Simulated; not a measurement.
System: chalcopyrite AgGaS2. Method: PBEsol-D3(BJ) (PAW).

Run with plane-wave cutoff 520 eV, 8×8×8 k mesh, Fermi–Dirac smearing 0.01 eV, no spin polarisation, scalar-relativistic PAW data made under PBE.

Cell (relaxed at this level):

```xyz
8
Lattice="-2.8017 2.8017 5.1834 2.8017 -2.8017 5.1834 2.8017 2.8017 -5.1834" Properties=species:S:1:pos:R:3 pbc="T T T"
Ga     0.0000     0.0000     5.1834
Ga     2.8017     0.0000     2.5917
Ag     0.0000     0.0000     0.0000
Ag     0.0000     2.8017     2.5917
S      1.2289     1.4008     6.4792
S      1.4008    -1.2289     3.8875
S      1.5728     1.4008     1.2958
S      1.4008     4.0306    -1.2958
```

Give the computed bulk modulus B0, band gap and pressure derivative B′ of the bulk modulus.


bulk modulus B0: 78.5 GPa
band gap: 1.03 eV
pressure derivative B′ of the bulk modulus: 4.6

Measured, for comparison: band gap 2.73 eV (temperature not stated, not corrected to a static lattice, direct or pseudo-direct at Γ; as tabulated in Ghosh et al. (2024), arXiv:2401.16805); bulk modulus 67 GPa (temperature not stated, not corrected to a static lattice, our sources range from 60.0 to 72.2; as tabulated in Toher et al. (2017), arXiv:1611.05714). Computed (rounded) less measured: bulk modulus not scored (sources differ).

Note: the bulk modulus comes from volumes at which shape and atoms were relaxed.

Spin–orbit coupling is not included.

The computed numbers hold no vibrational or temperature effects.

Cost on a shared machine: around 30 core-minutes (rough).
